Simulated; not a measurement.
# MgSiN2: computed property card

MgSiN$_{2}$:
```yaml
crystal:
  lattice:
    - [5.27600, 0.00000, 0.00000]
    - [0.00000, 6.47172, 0.00000]
    - [0.00000, 0.00000, 4.99385]
  atoms:
    - { symbol: N, position: [0.04833, 0.09561, 0.34697] }
    - { symbol: N, position: [0.95167, 0.90439, 0.84697] }
    - { symbol: N, position: [0.45167, 0.59561, 0.84697] }
    - { symbol: N, position: [0.54833, 0.40439, 0.34697] }
    - { symbol: N, position: [0.10886, 0.65546, 0.40985] }
    - { symbol: N, position: [0.89114, 0.34454, 0.90985] }
    - { symbol: N, position: [0.39114, 0.15546, 0.90985] }
    - { symbol: N, position: [0.60886, 0.84454, 0.40985] }
    - { symbol: Si, position: [0.07021, 0.12549, 0.99946] }
    - { symbol: Si, position: [0.92979, 0.87451, 0.49946] }
    - { symbol: Si, position: [0.42979, 0.62549, 0.49946] }
    - { symbol: Si, position: [0.57021, 0.37451, 0.99946] }
    - { symbol: Mg, position: [0.08405, 0.62275, 0.98772] }
    - { symbol: Mg, position: [0.91595, 0.37725, 0.48772] }
    - { symbol: Mg, position: [0.41595, 0.12275, 0.48772] }
    - { symbol: Mg, position: [0.58405, 0.87725, 0.98772] }
```

Space group Pna2_1 (No. 33); conventional cell a = 5.2760 Å, b = 6.4717 Å, c = 4.9939 Å, α = 90.00°, β = 90.00°, γ = 90.00°.

Method: DFT-PBEsol with PAW potentials. Geometry: relaxed at this level of theory. Other levels are named where they apply.

### Cell and energy

Volume per atom: 10.66 Å³
Density: 3.13 g/cm³
Formation energy from the elements (no fitted shifts): -1.27 eV/atom

### Electronic structure

- Band gap: 4.04 eV (indirect)
- Valence-band maximum: at T (k = 0.000, 0.500, 0.500 in fractions of the reciprocal vectors)
- Conduction-band minimum: at Γ
- Smallest direct gap on the standard path: 4.46 eV
- Electron effective mass: 0.35 mₑ (isotropic)
- HSE06 gap on the PBEsol cell: 5.49 eV

### Mechanics

* **Bulk modulus (Birch–Murnaghan fit)**: 177 GPa
* **Pressure derivative B′**: 3.9
* **Elastic constants (relaxed ions, GPa)**: C11 = 309, C22 = 302, C33 = 318, C12 = 148, C13 = 74.9, C23 = 116, C44 = 121, C55 = 84.3, C66 = 129
* **Mechanical stability**: stable (all eigenvalues of C positive)
* **Hill bulk and shear moduli**: 178 and 104 GPa
* **Young's modulus**: 260 GPa
* **Poisson's ratio**: 0.26
* **Debye temperature from the elastic constants**: 865 K
* **Piezoelectric stress constants (proper, relaxed ions, C/m²)**: e15 = -0.46, e24 = -0.33, e31 = -0.57, e32 = -0.80, e33 = 1.47

### Dielectric response

Electronic dielectric constant ε∞ (DFPT): 4.43 (xx), 4.35 (yy), 4.49 (zz)
Static dielectric constant ε0 (ions relaxed, cell fixed): 8.64 (xx), 7.97 (yy), 9.84 (zz)
Born charges (a third of the trace): N -2.56 to -2.53, Si +3.11, Mg +1.98 e

### Phonons

- Highest zone-centre frequency (without LO–TO term) = 28.35 THz
- Zone-centre stability = no imaginary mode at Γ

Measured values beside these (the calculation is for a static lattice, so differences also hold thermal and zero-point effects unless the basis says static lattice):

| quantity | measured | PBEsol | basis and source |
|---|---|---|---|
| gap (eV) | 5.60 | 4.04; HSE06 5.49 | soft X-ray absorption and emission; room temperature; as given in Dangqi Fang, Journal of Applied Physics (2021), arXiv:2108.07545 |

The cell was relaxed with PBEsol under the symmetry of its start. Signs of piezoelectric constants follow the polarity of the cell as given. The references are the lowest solids computed at this level, not always the standard phases (solids in place of the gases).

Potentials: the later of the program's two PAW sets.
